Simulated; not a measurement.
# C₃H₄F₂: single points with varied inputs

Aim: run C₃H₄F₂ under a spread of inputs, and see what each costs and gives.

Computed with an electronic-structure code, Gaussian basis. Level: the settings change from run to run.

### 1 The geometry

The structure was relaxed beforehand with PBE0-D4 in a triple-zeta def2 set.

SMILES `FC1(F)CC1`, 9 atoms, charge 0, spin multiplicity 1.

Atoms are counted from 1 here; the program's logs count them from 0.

Bond lengths: F1–C2 1.343 Å, C2–F3 1.343 Å, C2–C4 1.469 Å, C2–C5 1.469 Å, C4–C5 1.536 Å, C4–H6 1.082 Å, C4–H7 1.082 Å, C5–H8 1.082 Å, C5–H9 1.082 Å. Angles: F1–C2–F3 109.3°, F1–C2–C4 119.5°, F1–C2–C5 119.5°, F3–C2–C4 119.5°, F3–C2–C5 119.5°, C4–C2–C5 63.1°, C2–C4–C5 58.5°, C2–C4–H6 117.6°, C2–C4–H7 117.6°, C5–C4–H6 117.5°, C5–C4–H7 117.5°, H6–C4–H7 116.0°, C2–C5–C4 58.5°, C2–C5–H8 117.6°, C2–C5–H9 117.6°, C4–C5–H8 117.5°, C4–C5–H9 117.5°, H8–C5–H9 116.0°.

### 2 B3LYP5/def2-mTZVP

Options: charge +1, multiplicity 2, restricted open-shell orbitals, atoms shaken by 0.08 Å, high accuracy.

Input file in.yaml:

```yaml
crystal:
  periodic: [false, false, false]
  atoms:
    - {symbol: F, position_ang: [1.795002, -0.747057, 0.457919]}
    - {symbol: C, position_ang: [0.493646, -0.506118, -0.231315]}
    - {symbol: F, position_ang: [0.621442, -1.250962, -1.481948]}
    - {symbol: C, position_ang: [0.103818, 0.863309, -0.232980]}
    - {symbol: C, position_ang: [-0.758478, -0.353862, 0.524345]}
    - {symbol: H, position_ang: [0.626214, 1.468764, 0.333035]}
    - {symbol: H, position_ang: [-0.235448, 1.327962, -1.011984]}
    - {symbol: H, position_ang: [-1.685033, -0.640309, -0.019341]}
    - {symbol: H, position_ang: [-0.718204, -0.182302, 1.632513]}
basis:
  gaussian: {orbitals: def2-mTZVP}
total_charge: 1
magnetization: {spin_polarized: false, initial_magnetization: 1}
hamiltonian: {xc: {name: B3LYP5}}
accuracy: high
output: {forces: true}
```

Run with:

```
$ dft run in.yaml --threads 2 --pin off --events-out ev --progress --plain --max-ram 32768MiB --backend cpu
```

The program printed, shortened:

```text
Functional definition: B3LYP5
  name "B3LYP5"
  cite "Stephens, Devlin, Chabalowski & Frisch, J. Phys. Chem. 98, 11623 (1994) doi:10.1021/j100096a001"
  cite "Becke, Phys. Rev. A 38, 3098 (1988) doi:10.1103/PhysRevA.38.3098"
  cite "Lee, Yang & Parr, Phys. Rev. B 37, 785 (1988) doi:10.1103/PhysRevB.37.785"
  cite "Vosko, Wilk & Nusair, Can. J. Phys. 58, 1200 (1980) doi:10.1139/p80-159"
[...]
2246 factors; integrals over basis functions are off by at most 3.9e-9 eV
[...]
mean field -8595.43608975 eV, -315.8764501025 hartree, gradient 1.4e-8 eV, S^2 0.750000; 5 other end points of the search recorded, 0 dependent functions left out
[...]
reference -8595.43612554 eV, -315.8764514176 hartree; 20, 19 occupied and 87, 88 virtual orbitals, 2246 factors
Total energy: -8595.43612554 eV, -315.8764514176 hartree
Atom 0 at     1.795002    -0.747057     0.457919 Å, force    -3.651205     1.085672    -1.536747 eV/Å
Atom 1 at     0.493646    -0.506118    -0.231315 Å, force     3.257687    -6.244332    -0.046972 eV/Å
Atom 2 at     0.621442    -1.250962    -1.481948 Å, force    -0.988227     2.559727     3.294480 eV/Å
Atom 3 at     0.103818     0.863309    -0.232980 Å, force     0.462120    -0.931868     0.224286 eV/Å
Atom 4 at    -0.758478    -0.353862     0.524345 Å, force     0.567221    -2.122584     0.008826 eV/Å
Atom 5 at     0.626214     1.468764     0.333035 Å, force     2.481182     2.893300     3.440385 eV/Å
Atom 6 at    -0.235448     1.327962    -1.011984 Å, force    -2.600168     2.256849    -4.766788 eV/Å
Atom 7 at    -1.685033    -0.640309    -0.019341 Å, force     0.549353     0.539989     0.469565 eV/Å
Atom 8 at    -0.718204    -0.182302     1.632513 Å, force    -0.077963    -0.036752    -1.087036 eV/Å
Dipole moment:    -0.954047     0.796942     0.398034 e Å
```

Run time: 20 s. Hardware: 2 threads, shared host; peak memory 0.54 GiB.

Largest force 7.043 eV/Å.

### 3 rPW86-PBE/6-31++G**

Set apart from the defaults: D4 dispersion, high accuracy.

Input file in.yaml:

```yaml
crystal:
  periodic: [false, false, false]
  atoms:
    - {symbol: F, position_ang: [1.653535, -0.826380, 0.516872]}
    - {symbol: C, position_ang: [0.571544, -0.513615, -0.214633]}
    - {symbol: F, position_ang: [0.598197, -1.204413, -1.366034]}
    - {symbol: C, position_ang: [0.068590, 0.866251, -0.209831]}
    - {symbol: C, position_ang: [-0.712554, -0.275846, 0.457359]}
    - {symbol: H, position_ang: [0.563967, 1.577909, 0.437750]}
    - {symbol: H, position_ang: [-0.320039, 1.261049, -1.139521]}
    - {symbol: H, position_ang: [-1.609471, -0.624065, -0.038120]}
    - {symbol: H, position_ang: [-0.725270, -0.307292, 1.539057]}
basis:
  gaussian: {orbitals: "6-31++G**"}
hamiltonian: {xc: {name: rPW86-PBE}, dispersion: d4}
accuracy: high
```

Launched as before.

The program printed:

```text
Functional definition: rPW86-PBE
  name "rPW86-PBE"
  cite "Murray, Lee & Langreth, J. Chem. Theory Comput. 5, 2754 (2009) doi:10.1021/ct900365q"
  cite "Perdew, Burke & Ernzerhof, Phys. Rev. Lett. 77, 3865 (1996) doi:10.1103/PhysRevLett.77.3865"
  parent pbe
  exchange = rpw86_x
  correlation = pbe_c
2570 factors; integrals over basis functions are off by at most 3.4e-9 eV
mean field evaluation 1: about -8613.4579 eV, gradient 7.1e1 eV
mean field evaluation 2: about -8594.4637 eV, gradient 1.1e2 eV
mean field evaluation 4: about -8625.0018 eV, gradient 1.1e1 eV
mean field evaluation 8: about -8625.1653 eV, gradient 1.1e-1 eV
mean field evaluation 16: about -8625.1653 eV, gradient 2.9e-6 eV
mean field -8625.16530120 eV, -316.9689784722 hartree, gradient 1.8e-8 eV, S^2 0.000000; 0 other end points of the search recorded, 0 dependent functions left out
reference -8625.16531922 eV, -316.9689791342 hartree; 20, 20 occupied and 99, 99 virtual orbitals, 2570 factors
Total energy: -8625.31630000 eV, -316.9745275755 hartree
```

It took 14 s on 2 threads, shared host; peak memory 0.52 GiB.

### 4 B97M-V/6-31++G**

Options: a grid of angular degree 23.

in.yaml, as its differences from that of step 3:

```diff
@@ -13,4 +13,4 @@
 basis:
-  gaussian: {orbitals: "6-31++G**"}
-hamiltonian: {xc: {name: rPW86-PBE}, dispersion: d4}
-accuracy: high
+  gaussian: {orbitals: "6-31++G**", final_grid: {core_spheres: 8, valence_spheres: 7, degree: 23}}
+hamiltonian: {xc: {name: B97M-V}}
+output: {forces: true}
```

The command is unchanged.

The program printed, shortened:

```text
Functional definition: B97M-V
  name "B97M-V"
  cite "Mardirossian & Head-Gordon, J. Chem. Phys. 142, 074111 (2015) doi:10.1063/1.4907719"
  cite "Becke, J. Chem. Phys. 107, 8554 (1997) doi:10.1063/1.475007"
  cite "Vydrov & Van Voorhis, J. Chem. Phys. 133, 244103 (2010) doi:10.1063/1.3521275"
  # Of w^i u^j: cxij and so on, Table III.
[...]
  gx(w, u) = cx00 + cx01*u + cx02*u^2 + (cx10 + cx11*u)*w
  gss(w, u) = css00 + css02*u^2 + css10*w + (css32*w^3 + css42*w^4)*u^2
  gos(w, u) = cos00 + cos01*u + cos03*u^3 + cos10*w + cos32*w^3*u^2
[...]
      + integral(e_c_pw_mod_opposite_spin*gos(b97_w_opposite, b97_u_opposite)) + vv10(b, c)
1130 factors; their error is unknown
[...]
mean field -8607.48995694 eV, -316.3194215511 hartree, gradient 2.3e-5 eV, S^2 0.000000; 0 other end points of the search recorded, 0 dependent functions left out
[...]
reference -8607.49007621 eV, -316.3194259343 hartree; 20, 20 occupied and 99, 99 virtual orbitals, 1130 factors
Total energy: -8607.49007621 eV, -316.3194259343 hartree
Atom 0 at     1.653535    -0.826380     0.516872 Å, force     0.396324    -0.114568     0.267763 eV/Å
Atom 1 at     0.571544    -0.513615    -0.214633 Å, force    -0.459353     0.415675     0.173786 eV/Å
Atom 2 at     0.598197    -1.204413    -1.366034 Å, force     0.009907    -0.253094    -0.421547 eV/Å
Atom 3 at     0.068590     0.866251    -0.209831 Å, force     0.116051     0.087804    -0.083014 eV/Å
Atom 4 at    -0.712554    -0.275846     0.457359 Å, force    -0.046681    -0.150497     0.056927 eV/Å
Atom 5 at     0.563967     1.577909     0.437750 Å, force    -0.048456    -0.026026    -0.044982 eV/Å
Atom 6 at    -0.320039     1.261049    -1.139521 Å, force     0.015589    -0.002885     0.069345 eV/Å
Atom 7 at    -1.609471    -0.624065    -0.038120 Å, force     0.040478     0.033322     0.047937 eV/Å
Atom 8 at    -0.725270    -0.307292     1.539057 Å, force    -0.023860     0.010268    -0.066216 eV/Å
Dipole moment:    -0.334407     0.302712     0.126658 e Å
```

Wall time 4.5 s (2 threads, shared host).

Largest force 0.643 eV/Å, dipole 2.25 D.

### 5 SPW92/STO-3G

Options: atoms shaken by 0.08 Å, density fitting with cc-pVTZ-jkfit.

Input file in.yaml:

```yaml
crystal:
  periodic: [false, false, false]
  atoms:
    - {symbol: F, position_ang: [1.689362, -0.795963, 0.572732]}
    - {symbol: C, position_ang: [0.599357, -0.551371, -0.167416]}
    - {symbol: F, position_ang: [0.563052, -1.134535, -1.282551]}
    - {symbol: C, position_ang: [-0.008128, 0.738069, -0.206832]}
    - {symbol: C, position_ang: [-0.651308, -0.239693, 0.408460]}
    - {symbol: H, position_ang: [0.612729, 1.580754, 0.457450]}
    - {symbol: H, position_ang: [-0.508228, 1.354902, -1.062714]}
    - {symbol: H, position_ang: [-1.448962, -0.474700, -0.154634]}
    - {symbol: H, position_ang: [-0.712494, -0.132527, 1.592175]}
basis:
  gaussian: {orbitals: STO-3G, fitting: {mean_field: cc-pVTZ-jkfit}}
hamiltonian: {xc: {name: SPW92}}
output: {forces: true}
```

Launched as before.

The program printed, shortened:

```text
Functional definition: SPW92
  name "SPW92"
  cite "Dirac, Proc. Camb. Phil. Soc. 26, 376 (1930) doi:10.1017/S0305004100016108"
  cite "Slater, Phys. Rev. 81, 385 (1951) doi:10.1103/PhysRev.81.385"
  cite "Perdew & Wang, Phys. Rev. B 45, 13244 (1992) doi:10.1103/PhysRevB.45.13244"
[...]
515 factors; integrals over basis functions are off by at most 8.3e-4 eV
[...]
mean field -8422.76342017 eV, -309.5308465373 hartree, gradient 4.4e-5 eV, S^2 0.000000; 0 other end points of the search recorded, 0 dependent functions left out
[...]
reference -8422.76343669 eV, -309.5308471444 hartree; 20, 20 occupied and 9, 9 virtual orbitals, 515 factors
Total energy: -8422.76343669 eV, -309.5308471444 hartree
Atom 0 at     1.689362    -0.795963     0.572732 Å, force     1.935488    -0.462259     1.370357 eV/Å
Atom 1 at     0.599357    -0.551371    -0.167416 Å, force     3.345197     0.031163     1.711605 eV/Å
Atom 2 at     0.563052    -1.134535    -1.282551 Å, force     0.632396    -5.356928    -7.504873 eV/Å
Atom 3 at    -0.008128     0.738069    -0.206832 Å, force     5.474855    17.321846    -3.049263 eV/Å
Atom 4 at    -0.651308    -0.239693     0.408460 Å, force    -5.657991    -4.032331    12.590697 eV/Å
Atom 5 at     0.612729     1.580754     0.457450 Å, force    -2.124783    -2.567475    -1.800533 eV/Å
Atom 6 at    -0.508228     1.354902    -1.062714 Å, force     1.369833    -1.788965     1.140134 eV/Å
Atom 7 at    -1.448962    -0.474700    -0.154634 Å, force    -4.371470    -2.258028    -1.558754 eV/Å
Atom 8 at    -0.712494    -0.132527     1.592175 Å, force    -0.603527    -0.887024    -2.899370 eV/Å
Dipole moment:    -0.106455     0.088952     0.026703 e Å
```

Wall time 0.56 s (2 threads, shared host).

Largest force 18.421 eV/Å, dipole 0.68 D.

### 6 PBE0/6-31G*

Input file in.yaml:

```yaml
crystal:
  periodic: [false, false, false]
  atoms:
    - {symbol: F, position_ang: [1.653535, -0.826380, 0.516872]}
    - {symbol: C, position_ang: [0.571544, -0.513615, -0.214633]}
    - {symbol: F, position_ang: [0.598197, -1.204413, -1.366034]}
    - {symbol: C, position_ang: [0.068590, 0.866251, -0.209831]}
    - {symbol: C, position_ang: [-0.712554, -0.275846, 0.457359]}
    - {symbol: H, position_ang: [0.563967, 1.577909, 0.437750]}
    - {symbol: H, position_ang: [-0.320039, 1.261049, -1.139521]}
    - {symbol: H, position_ang: [-1.609471, -0.624065, -0.038120]}
    - {symbol: H, position_ang: [-0.725270, -0.307292, 1.539057]}
basis:
  gaussian: {orbitals: "6-31G*"}
hamiltonian: {xc: {name: PBE0}}
```

Launched as before.

The program printed:

```text
Functional definition: PBE0
  name "PBE0"
  cite "Adamo & Barone, J. Chem. Phys. 110, 6158 (1999) doi:10.1063/1.478522"
  cite "Perdew, Burke & Ernzerhof, Phys. Rev. Lett. 77, 3865 (1996) doi:10.1103/PhysRevLett.77.3865"
  parent pbe
  parameter a = 0.25
  parameter kappa = 0.804
  parameter beta = 0.06672455060314922
  exchange = (1 - a)*pbe_x(kappa = kappa, mu = beta*pi^2/3) + a*exact_x
  correlation = pbe_c(beta = beta)
958 factors; their error is unknown
mean field evaluation 1: about -8596.3296 eV, gradient 4.2e1 eV
mean field evaluation 2: about -8596.1279 eV, gradient 4.3e1 eV
mean field evaluation 4: about -8599.8711 eV, gradient 1.2e0 eV
mean field evaluation 8: about -8599.8707 eV, gradient 8.7e-3 eV
mean field evaluation 16: about -8599.8312 eV, gradient 7.2e-5 eV
mean field -8599.83121149 eV, -316.0379678471 hartree, gradient 7.2e-5 eV, S^2 0.000000; 0 other end points of the search recorded, 0 dependent functions left out
reference -8599.83122320 eV, -316.0379682775 hartree; 20, 20 occupied and 63, 63 virtual orbitals, 958 factors
Total energy: -8599.83122320 eV, -316.0379682775 hartree
```

It took 1.9 s on 2 threads, shared host.

(Part 1 of 2 ends here.)
